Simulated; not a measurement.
# AlP (quintet): correlated methods under varied settings, part 2 of 2

Gaussian basis; the settings change from run to run. Earlier steps stand in the parts before.

## Step 5: CCSDT on ROHF/aug-cc-pVDZ

in.yaml

```yaml
crystal:
  periodic: [false, false, false]
  atoms:
    - {symbol: Al, position_ang: [0.000000, 0.000000, 0.000000]}
    - {symbol: P, position_ang: [0.000000, 0.000000, 2.208000]}
basis:
  gaussian: {orbitals: aug-cc-pVDZ}
magnetization: {spin_polarized: false, initial_magnetization: 4}
correlation: {method: ccsdt, electrons: outside_noble_gas}
scf: {lower_state_search: off}
```

Started as:

```bash
$ dft run in.yaml --threads 1 --pin off --events-out ev --progress --plain --max-ram 2393MiB
```

Standard output:

```text
Functional definition: HF
  name "HF"
  cite "Fock, Z. Phys. 61, 126 (1930) doi:10.1007/BF01340294"
  parent pbe
  exchange = exact_x
  correlation = 0
these checks for a lower state are left out or cut short: stability, starts, cluster_reference, orbital_swaps, neighbouring_geometries, increment
929 factors; integrals over basis functions are off by at most 1.2e-7 eV
mean field evaluation 1: about -15850.9415 eV, gradient 6.5e0 eV
mean field evaluation 2: about -15850.9419 eV, gradient 6.5e0 eV
mean field evaluation 4: about -15852.0741 eV, gradient 1.7e0 eV
mean field evaluation 8: about -15852.2344 eV, gradient 1.9e-1 eV
mean field -15852.23575108 eV, -582.5589188211 hartree, gradient 2.6e-6 eV, S^2 6.000000; 0 other end points of the search recorded, 0 dependent functions left out
10 core orbitals not correlated: weight in the atoms' cores, before any rotation towards them, 1.000 or more for the frozen orbitals, at most 0.000 for the correlated occupied ones
reference -15852.23575108 eV, -582.5589188211 hartree; 6, 2 occupied and 38, 42 virtual orbitals, 929 factors
second order -2.88863070 eV of doubles, -0.08735443 eV of singles
cycle   1  -3.47165481 eV  change   -4.9e-1 eV  update   7.7e-2
cycle   2  -3.78843839 eV  change   -3.2e-1 eV  update   4.2e-2
cycle   3  -3.86682554 eV  change   -7.8e-2 eV  update   2.7e-2
cycle   4  -3.87606061 eV  change   -9.2e-3 eV  update   1.5e-2
cycle   5  -3.88827081 eV  change   -1.2e-2 eV  update   6.5e-3
cycle   6  -3.88967979 eV  change   -1.4e-3 eV  update   3.0e-3
cycle   7  -3.88890667 eV  change    7.7e-4 eV  update   1.3e-3
cycle   8  -3.89025416 eV  change   -1.3e-3 eV  update   6.1e-4
cycle   9  -3.89027976 eV  change   -2.6e-5 eV  update   2.5e-4
cycle  10  -3.88995956 eV  change    3.2e-4 eV  update   1.1e-4
cycle  11  -3.89003380 eV  change   -7.4e-5 eV  update   5.5e-5
cycle  12  -3.89006649 eV  change   -3.3e-5 eV  update   2.6e-5
cycle  13  -3.89007704 eV  change   -1.1e-5 eV  update   1.4e-5
cycle  14  -3.89007816 eV  change   -1.1e-6 eV  update   6.9e-6
cycle  15  -3.89007304 eV  change    5.1e-6 eV  update   3.1e-6
cycle  16  -3.89007220 eV  change    8.3e-7 eV  update   1.4e-6
cycle  17  -3.89007289 eV  change   -6.9e-7 eV  update   6.5e-7
cycle  18  -3.89007302 eV  change   -1.2e-7 eV  update   3.2e-7
Total energy: -15856.12582410 eV, -582.7018763677 hartree
Checks for a lower state left out: stability, starts, cluster_reference, orbital_swaps, neighbouring_geometries, increment
```

Wall time 8 s (1 thread of Arm Neoverse V2, shared host).

From the report: correlation -3.8901 eV; T1 0.044; largest double amplitude 0.05.

## Step 6: CCSD on UHF/cc-pVTZ-DK

in.yaml

```yaml
crystal:
  periodic: [false, false, false]
  atoms:
    - {symbol: Al, position_ang: [0.000000, 0.000000, 0.000000]}
    - {symbol: P, position_ang: [0.000000, 0.000000, 2.208000]}
basis:
  gaussian: {orbitals: cc-pVTZ-DK, point_charges: [{charge: -0.50, position_ang: [3.769, -0.153, -0.642]}]}
magnetization: {spin_polarized: true, initial_magnetization: 4}
correlation: {method: ccsd, electrons: valence}
```

Same command.

Standard output:

```text
Functional definition: HF
  name "HF"
  cite "Fock, Z. Phys. 61, 126 (1930) doi:10.1007/BF01340294"
  parent pbe
  exchange = exact_x
  correlation = 0
417 factors; integrals over basis functions are off by at most 1.2e-3 eV
mean field evaluation 1: about -15886.0838 eV, gradient 5.6e0 eV
mean field evaluation 2: about -15886.0935 eV, gradient 5.7e0 eV
mean field evaluation 4: about -15886.8320 eV, gradient 1.6e0 eV
mean field evaluation 8: about -15887.0158 eV, gradient 2.4e-1 eV
mean field evaluation 16: about -15886.5975 eV, gradient 2.8e0 eV
mean field evaluation 32: about -15887.0185 eV, gradient 1.8e-4 eV
mean field evaluation 64: about -15887.0215 eV, gradient 9.0e-2 eV
mean field evaluation 96: about -15884.9564 eV, gradient 5.4e-3 eV
mean field evaluation 128: about -15884.6834 eV, gradient 9.2e-4 eV
mean field evaluation 160: about -15884.0690 eV, gradient 1.6e-2 eV
mean field evaluation 192: about -15884.9191 eV, gradient 1.4e0 eV
mean field evaluation 224: about -15884.7854 eV, gradient 1.2e-3 eV
mean field evaluation 256: about -15884.3778 eV, gradient 1.8e-2 eV
mean field evaluation 288: about -15882.0375 eV, gradient 1.1e1 eV
mean field evaluation 320: about -15882.6848 eV, gradient 7.7e-1 eV
mean field evaluation 352: about -15887.0185 eV, gradient 2.2e-3 eV
mean field evaluation 384: about -15884.6834 eV, gradient 2.5e-4 eV
mean field -15887.01850899 eV, -583.8371615976 hartree, gradient 2.8e-6 eV, S^2 6.017295; 11 other end points of the search recorded, 0 dependent functions left out
determinant -15887.01850899 eV, -583.8371615976 hartree, with singles and doubles -15891.25848483 eV, -583.9929778357 hartree
determinant -15886.75803407 eV, -583.8275893206 hartree, with singles and doubles -15891.01502400 eV, -583.9840308152 hartree
determinant -15884.95636849 eV, -583.7613793319 hartree, with singles and doubles -15889.09267877 eV, -583.9133859308 hartree
determinant -15884.78539968 eV, -583.7550963440 hartree, with singles and doubles -15888.93614475 eV, -583.9076334117 hartree
determinant -15884.68337500 eV, -583.7513470063 hartree, with singles and doubles -15888.83727074 eV, -583.9039998590 hartree
determinant -15884.37776737 eV, -583.7401161331 hartree, with singles and doubles -15888.54477636 eV, -583.8932508889 hartree
determinant -15884.06904296 eV, -583.7287707200 hartree, with singles and doubles -15888.63358670 eV, -583.8965146088 hartree
determinant -15887.01850899 eV, -583.8371615976 hartree, with singles and doubles -15891.24937844 eV, -583.9926431818 hartree
determinant -15886.75803407 eV, -583.8275893206 hartree, with singles and doubles -15891.00558608 eV, -583.9836839778 hartree
10 core orbitals not correlated: weight in the atoms' cores, before any rotation towards them, 1.000 or more for the frozen orbitals, at most 0.000 for the correlated occupied ones
reference -15887.01850899 eV, -583.8371615976 hartree; 6, 2 occupied and 52, 56 virtual orbitals, 417 factors
second order -3.47027217 eV of doubles, -0.00000000 eV of singles
cycle   1  -4.23086898 eV  change    4.6e-7 eV  update   3.0e-6
Total energy: -15891.24937797 eV, -583.9926431647 hartree
Relativity: scalar
```

Wall time 6.5 s (1 thread of Arm Neoverse V2, shared host).

From the report: ⟨S²⟩ of the determinant 6.017 (pure quintet: 6.00); correlation -4.2309 eV; T1 0.032; largest double amplitude 0.04.

## Step 7: CCSDT(Q)/B on ROHF/def2-SVP

in.yaml

```yaml
crystal:
  periodic: [false, false, false]
  atoms:
    - {symbol: Al, position_ang: [0.000000, 0.000000, 0.000000]}
    - {symbol: P, position_ang: [0.000000, 0.000000, 2.208000]}
basis:
  gaussian: {orbitals: def2-SVP}
magnetization: {spin_polarized: false, initial_magnetization: 4}
correlation: {method: ccsdt_q_b, electrons: valence}
output: {forces: true}
```

The command is unchanged.

Standard output:

```text
Functional definition: HF
  name "HF"
  cite "Fock, Z. Phys. 61, 126 (1930) doi:10.1007/BF01340294"
  parent pbe
  exchange = exact_x
  correlation = 0
529 factors; integrals over basis functions are off by at most 1.2e-7 eV
mean field evaluation 1: about -15846.0581 eV, gradient 6.8e0 eV
mean field evaluation 2: about -15846.1047 eV, gradient 6.8e0 eV
mean field evaluation 4: about -15846.7956 eV, gradient 1.4e0 eV
mean field evaluation 8: about -15846.9061 eV, gradient 3.4e-1 eV
mean field evaluation 16: about -15846.9114 eV, gradient 3.0e-6 eV
mean field evaluation 32: about -15846.9114 eV, gradient 1.4e-6 eV
mean field evaluation 64: about -15844.8777 eV, gradient 9.7e-2 eV
mean field evaluation 96: about -15844.4815 eV, gradient 2.5e-3 eV
mean field evaluation 128: about -15843.0227 eV, gradient 4.4e0 eV
mean field evaluation 160: about -15842.2600 eV, gradient 8.5e0 eV
mean field -15846.91138127 eV, -582.3632518393 hartree, gradient 3.0e-6 eV, S^2 6.000000; 4 other end points of the search recorded, 0 dependent functions left out
determinant -15846.91138127 eV, -582.3632518393 hartree, with singles and doubles -15850.38547467 eV, -582.4909224168 hartree
determinant -15844.87802156 eV, -582.2885272482 hartree, with singles and doubles -15848.21514230 eV, -582.4111641736 hartree
determinant -15844.48148771 eV, -582.2739548981 hartree, with singles and doubles -15847.78690439 eV, -582.3954267205 hartree
10 core orbitals not correlated: weight in the atoms' cores, before any rotation towards them, 1.000 or more for the frozen orbitals, at most 0.000 for the correlated occupied ones
reference -15846.91138127 eV, -582.3632518393 hartree; 6, 2 occupied and 20, 24 virtual orbitals, 529 factors
second order -2.70180710 eV of doubles, -0.08093200 eV of singles
cycle   1  -3.25113969 eV  change   -4.7e-1 eV  update   7.1e-2
cycle   2  -3.52943909 eV  change   -2.8e-1 eV  update   3.8e-2
cycle   3  -3.60024097 eV  change   -7.1e-2 eV  update   2.5e-2
cycle   4  -3.60989748 eV  change   -9.7e-3 eV  update   1.4e-2
cycle   5  -3.61735768 eV  change   -7.5e-3 eV  update   5.4e-3
cycle   6  -3.61762782 eV  change   -2.7e-4 eV  update   2.4e-3
cycle   7  -3.61715308 eV  change    4.7e-4 eV  update   1.0e-3
cycle   8  -3.61820885 eV  change   -1.1e-3 eV  update   4.6e-4
cycle   9  -3.61802069 eV  change    1.9e-4 eV  update   1.8e-4
cycle  10  -3.61791164 eV  change    1.1e-4 eV  update   7.5e-5
cycle  11  -3.61795791 eV  change   -4.6e-5 eV  update   3.6e-5
cycle  12  -3.61797855 eV  change   -2.1e-5 eV  update   1.9e-5
cycle  13  -3.61798123 eV  change   -2.7e-6 eV  update   8.7e-6
cycle  14  -3.61797855 eV  change    2.7e-6 eV  update   4.5e-6
cycle  15  -3.61797536 eV  change    3.2e-6 eV  update   1.7e-6
cycle  16  -3.61797555 eV  change   -1.9e-7 eV  update   6.6e-7
perturbative correction -0.00738497 eV, -0.0002713925 hartree
the calculation of the forces begins
Total energy: -15850.53674178 eV, -582.4964813808 hartree
Atom 0 at     0.000000     0.000000     0.000000 Å, force     0.000000    -0.000000    -3.054199 eV/Å
Atom 1 at     0.000000     0.000000     2.208000 Å, force    -0.000000     0.000000     3.054199 eV/Å
Dipole moment:    -0.000000     0.000000     0.065777 e Å
```

Wall time 19 s (1 thread of Arm Neoverse V2, shared host); peak memory 0.33 GiB.

From the report: correlation -3.6254 eV; T1 0.041; largest double amplitude 0.06.

## Step 8: The runs in one table

Where basis and cores are those of an earlier UCCSDT(Q)/cc-pVTZ run (-15857.3250 eV), and the state is the same kind, the miss against it is given. † marks a result that the program doubts.

```
                                                                 level         correlated  functions  energy (eV)  from UCCSDT(Q) (meV)   time
NEVPT2(12,8)/cc-pVDZ (mean of several states, beside a point charge) †                all         36  -15853.5690                        1.5 s
                                                 CCSD(T) on UHF/6-31G*  outside noble gas         38  -15854.6998                        1.6 s
                                               CCSD(T) on ROHF/cc-pVTZ  outside noble gas         68  -15857.2689                  56.2  6.5 s
                                             CCSDT on ROHF/aug-cc-pVDZ  outside noble gas         54  -15856.1258                          8 s
                        CCSD on UHF/cc-pVTZ-DK (beside a point charge)            valence         68  -15891.2494                        6.5 s
                                           CCSDT(Q)/B on ROHF/def2-SVP            valence         36  -15850.5367                         19 s
```

## Step 9: Results

The summary covers parts 1 to 2.

| quantity | value |
| --- | --- |
| runs | 6 |
| quickest | NEVPT2(12,8)/cc-pVDZ (mean of several states, beside a point charge) †, 1.5 s |
| slowest | CCSDT(Q)/B on ROHF/def2-SVP, 19 s |

Total energies in different bases, with other cores or another treatment of relativity can't be set against each other. CCSDT(Q)/B on ROHF/def2-SVP took 12 times as long as NEVPT2(12,8)/cc-pVDZ (mean of several states, beside a point charge) †; the jobs differ in more than the method.
